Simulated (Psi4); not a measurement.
# B3LYP/6-31G(d) (spherical functions) run of NClO (SMILES O=NCl)

Aim: the energy change on altering one bond length of NClO at B3LYP/6-31G* (spherical functions), from 2 runs. 

Program for the calculation: Psi4 1.11.

8 further runs of the same task are left out: 8 that didn't finish.

**Experimental background.**

NIST CCCBDB quotes, for the gas: dipole moment 1.9 D.

The runs below are set against these values where they give the same quantity.

## (1) The molecule

NClO: 3 atoms, total charge 0, spin state singlet. SMILES: `O=NCl`. The coordinates come from a PBE0-D4/def2-TZVP relaxation.

Bond lengths: O1–N2 1.127 Å, N2–Cl3 1.944 Å. Angles: O1–N2–Cl3 113.9°.

## (2) Energy and forces at B3LYP/6-31G(d) (spherical functions)

job.py reads:

```python
import psi4

psi4.set_memory(2200000000)
psi4.set_num_threads(1)
psi4.set_output_file('run.log', False)

m = psi4.geometry("""
0 1
O
N 1 1.126583
Cl 2 1.943838 1 113.93011
units angstrom
symmetry c1
no_reorient
no_com
""")

psi4.set_options({
    'basis': '6-31G*',
    'reference': 'rks',
    'puream': True,
    'e_convergence': 1e-09,
    'd_convergence': 1e-08,
    'scf_type': 'pk',
    'dft_radial_points': 99,
    'dft_spherical_points': 590,
})

E, wfn = psi4.gradient("b3lyp", molecule=m, return_wfn=True)
psi4.oeprop(wfn, "LOWDIN_CHARGES", "MULLIKEN_CHARGES", "WIBERG_LOWDIN_INDICES")
print('gradient / Eh bohr^-1')
print(E.np.round(6))
print(f'energy = {wfn.energy():.10f} Eh')
for k, v in sorted(psi4.core.scalar_variables().items()):
    print(f'{k:45s} {v:18.10f}')
```

Run with:

```console
$ python job.py
```

run.log:

```text
[...]
  Running in c1 symmetry.
[...]
  Nuclear repulsion =   86.249460500242350
[...]
  Multiplicity = 1
[...]
  Nalpha       = 16
  Nbeta        = 16
[...]
    Number of basis functions: 46
[...]
   @RKS iter   1:  -590.03117656912264   -2.69731e-01   6.54797e-03 DIIS/ADIIS
[...]
   @RKS iter  12:  -590.07760841821641   -2.27374e-13   3.26997e-09 DIIS
[...]
    Orbital Energies [Eh]
    ---------------------
    Doubly Occupied:
       1A   -101.519621     2A    -19.326630     3A    -14.569144
       4A     -9.452786     5A     -7.214559     6A     -7.207582
       7A     -7.205626     8A     -1.320950     9A     -0.834731
      10A     -0.703677    11A     -0.572577    12A     -0.569824
      13A     -0.544225    14A     -0.323053    15A     -0.315970
      16A     -0.302841
[...]
  @RKS Final Energy:  -590.07760841821641
   => Energetics <=
    Nuclear Repulsion Energy =             86.2494605002423498
    One-Electron Energy =                -983.5942312119614144
    Two-Electron Energy =                 342.4420737144565692
    DFT Exchange-Correlation Energy =     -35.1749114209538547
    Empirical Dispersion Energy =           0.0000000000000000
    VV10 Nonlocal Energy =                  0.0000000000000000
    Total Energy =                       -590.0776084182164141
[...]
 Multipole Moments:
 ------------------------------------------------------------------------------------
     Multipole            Electronic (a.u.)      Nuclear  (a.u.)        Total (a.u.)
 ------------------------------------------------------------------------------------
 L = 1.  Multiply by 2.5417464519 to convert [e a0] to [Debye]
 Dipole X            :          0.1702078           -0.7528396           -0.5826318
 Dipole Y            :         -0.1513991            0.5928822            0.4414831
 Dipole Z            :          0.0000000            0.0000000            0.0000000
 Magnitude           :                                                    0.7310042
[...]
  -Total Gradient:
     Atom            X                  Y                   Z
    ------   -----------------  -----------------  -----------------
       1        0.001015295378    -0.044386830116     0.000000000000
       2        0.010744261236     0.038520903325    -0.000000000000
       3       -0.011757149001     0.005863073743    -0.000000000000
[...]
  Mulliken Charges: (a.u.)
   Center  Symbol    Alpha    Beta     Spin     Total
       1     O     4.01777  4.01777  0.00000 -0.03554
       2     N     3.42727  3.42727  0.00000  0.14547
       3    CL     8.55497  8.55497  0.00000 -0.10993
   Total alpha = 16.00000, Total beta = 16.00000, Total charge = -0.00000
  Lowdin Charges: (a.u.)
   Center  Symbol    Alpha    Beta     Spin     Total
       1     O     3.97497  3.97497  0.00000  0.05006
       2     N     3.45606  3.45606  0.00000  0.08787
       3    CL     8.56897  8.56897  0.00000 -0.13793
[...]
```

Standard output:

```text
gradient / Eh bohr^-1
[[ 0.001015 -0.044387  0.      ]
 [ 0.010744  0.038521 -0.      ]
 [-0.011757  0.005863 -0.      ]]
energy = -590.0776084182 Eh
CURRENT ENERGY                                   -590.0776084182
CURRENT REFERENCE ENERGY                         -590.0776084182
DD SOLVATION ENERGY                                 0.0000000000
DFT FUNCTIONAL TOTAL ENERGY                      -590.0776084182
DFT TOTAL ENERGY                                 -590.0776084182
DFT VV10 ENERGY                                     0.0000000000
DFT XC ENERGY                                     -35.1749114210
GRID ELECTRONS ALPHA                               15.9999999500
GRID ELECTRONS BETA                                15.9999999500
GRID ELECTRONS TOTAL                               31.9999999000
NUCLEAR REPULSION ENERGY                           86.2494605002
ONE-ELECTRON ENERGY                              -983.5942312120
PCM POLARIZATION ENERGY                             0.0000000000
PE ENERGY                                           0.0000000000
SCF ITERATION ENERGY                             -590.0776084182
SCF ITERATIONS                                     12.0000000000
SCF TOTAL ENERGY                                 -590.0776084182
TWO-ELECTRON ENERGY                               342.4420737145
XC GRID RADIAL POINTS                              99.0000000000
XC GRID SPHERICAL POINTS                          590.0000000000
XC GRID TOTAL POINTS                           163562.0000000000
```

Wall time 13 s (1 thread of Intel Xeon at 2.50GHz (Skylake/Cascade Lake), shared host); peak memory 0.41 GiB.

## (3) The distorted shape

job.in reads:

```
memory 2.2 GB

molecule geom {
  O      4.39374741    -4.12571622     1.97383783
  N      2.60223035    -4.61935047     0.93501759
  Cl    -1.98823755     1.77237413    -0.90336468
  units au
  symmetry c1
  no_reorient
  no_com
}

set puream true
set e_convergence 1e-09
set d_convergence 1e-08
set scf_type pk
set dft_radial_points 99
set dft_spherical_points 590

e_tot = gradient('b3lyp/6-31G*')
```

Run with:

```console
$ psi4 -i job.in -o job.out -n 1
```

job.out:

```text
[...]
  Running in c1 symmetry.
[...]
  Nuclear repulsion =   55.886660820285606
[...]
  Multiplicity = 1
[...]
  Nalpha       = 16
  Nbeta        = 16
[...]
    Number of basis functions: 46
[...]
   @RKS iter   1:  -589.78474733121084   -2.61921e-01   8.60904e-03 ADIIS/DIIS
[...]
   @RKS iter  54:  -589.98804409425031   -4.54747e-12   6.56985e-09 DIIS
[...]
    Orbital Energies [Eh]
    ---------------------
    Doubly Occupied:
       1A   -101.459310     2A    -19.439641     3A    -14.630861
       4A     -9.387271     5A     -7.147270     6A     -7.144351
       7A     -7.141249     8A     -1.400019     9A     -0.793219
      10A     -0.713246    11A     -0.641925    12A     -0.641476
      13A     -0.600382    14A     -0.249144    15A     -0.246862
      16A     -0.246071
[...]
  @RKS Final Energy:  -589.98804409425031
   => Energetics <=
    Nuclear Repulsion Energy =             55.8866608202856057
    One-Electron Energy =                -922.9604190356501476
    Two-Electron Energy =                 312.1561667930487260
    DFT Exchange-Correlation Energy =     -35.0704526719343619
    Empirical Dispersion Energy =           0.0000000000000000
    VV10 Nonlocal Energy =                  0.0000000000000000
    Total Energy =                       -589.9880440942501991
[...]
 Multipole Moments:
 ------------------------------------------------------------------------------------
     Multipole            Electronic (a.u.)      Nuclear  (a.u.)        Total (a.u.)
 ------------------------------------------------------------------------------------
 L = 1.  Multiply by 2.5417464519 to convert [e a0] to [Debye]
 Dipole X            :        -17.4317495           19.5655534            2.1338039
 Dipole Y            :         32.7903486          -35.2108228           -2.4204742
 Dipole Z            :         -6.0648686            6.9786262            0.9137576
 Magnitude           :                                                    3.3536200
[...]
  -Total Gradient:
     Atom            X                  Y                   Z
    ------   -----------------  -----------------  -----------------
       1        0.013948887371     0.002531605194     0.007947251712
       2       -0.009528389357    -0.008178343481    -0.006122272297
       3       -0.004422533143     0.005645271706    -0.001826256906
[...]
```

Wall time 23 s (1 thread of Intel Xeon at 2.50GHz (Skylake/Cascade Lake), shared host); peak memory 0.36 GiB.

## (4) What came out

At B3LYP/6-31G* (spherical functions):

| quantity | value |
| --- | --- |
| first shape: total energy | -590.07761 Eh |
| first shape: dipole moment | 1.86 D |
| first shape: HOMO energy | -8.24 eV |
| first shape: LUMO energy | -3.78 eV |
| first shape: HOMO–LUMO gap | 4.46 eV |
| first shape: largest force on an atom | 2.283 eV/Å |
| distorted shape: total energy | -589.98804 Eh |
| distorted shape: dipole moment | 8.52 D |
| distorted shape: HOMO energy | -6.70 eV |
| distorted shape: LUMO energy | -6.03 eV |
| distorted shape: HOMO–LUMO gap | 0.66 eV |
| distorted shape: largest force on an atom | 0.836 eV/Å |
| energy change with the N2–Cl3 bond stretched from 1.944 to 4.276 Å | 2.437 eV |

What this shows: One bond (distorted shape) is far stretched, which a spin-restricted single reference describes badly; a broken-symmetry solution may lie lower. With the N2–Cl3 bond stretched from 1.944 to 4.276 Å the energy rises by 2.44 eV (235 kJ/mol). The first shape isn't relaxed at this level, so the change isn't measured from a minimum. A restricted reference can't describe the breaking bond well at this length. The largest force (first shape) is 2.28 eV/Å: the shape isn't a stationary point for this species at this level. Mulliken charges (first shape) run from -0.11 on Cl3 to +0.15 on N2; they depend strongly on the basis. Experiment gives 1.90 D for the dipole moment (NIST CCCBDB), so the computed value is 0.04 D (2.2 %) too low.
